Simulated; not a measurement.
In plane-wave PAW PBEsol, CdTe in the zinc blende structure (F-43m) relaxes to a = 6.490 Å. Cd has 4 nearest neighbours from 2.81 Å (tetrahedral); Te has 4 nearest neighbours from 2.81 Å (tetrahedral). Its formation energy from the elements is -0.38 eV/atom, with no fitted shifts.

It is gapped at this level: 0.65 eV (direct). The valence maximum lies at Γ and the conduction minimum at Γ. The screened hybrid HSE06 puts the gap at 1.62 eV. Gap from PBEsol with spin–orbit coupling: 0.37 eV. The electron mass is 0.054 mₑ (isotropic).

The bulk modulus is 41.3 GPa. The relaxed-ion elastic constants in GPa are C11 = 52.8, C12 = 35.7, C44 = 19.8. The elastic constants imply a Debye temperature near 161 K. Perturbation theory gives ε∞ = 9.06. Born charges are Cd +2.19, Te -2.19 e.

Measured, for comparison: gap (eV) 1.63 [direct; static lattice; as given in Anna Miglio, Véronique Brousseau-Couture, Emile Godbout et al., npj Computational Materials (2020), arXiv:2011.12765] against 0.65 (0.37 with spin–orbit coupling); HSE06 1.62; a (Å) 6.480 [room temperature; as given in M J Lucero, T M Henderson, G E Scuseria, Journal of Physics Condensed Matter (2012), arXiv:1111.4515] against 6.490; B₀ (GPa) 43.7 [room temperature; as given in arXiv:2303.01780] against 41.3. The calculation is for a static lattice.

Symmetry was held in the PBEsol relaxation. The references are the lowest solids computed at this level, not always the standard phases. Scalar-relativistic: spin–orbit coupling is off unless named, which matters more the heavier the elements.

Potentials: the earlier of the program's two PAW sets. The files were generated under PBE; for other functionals the program regenerates the frozen cores, and for LDA and PBEsol the local potential too.
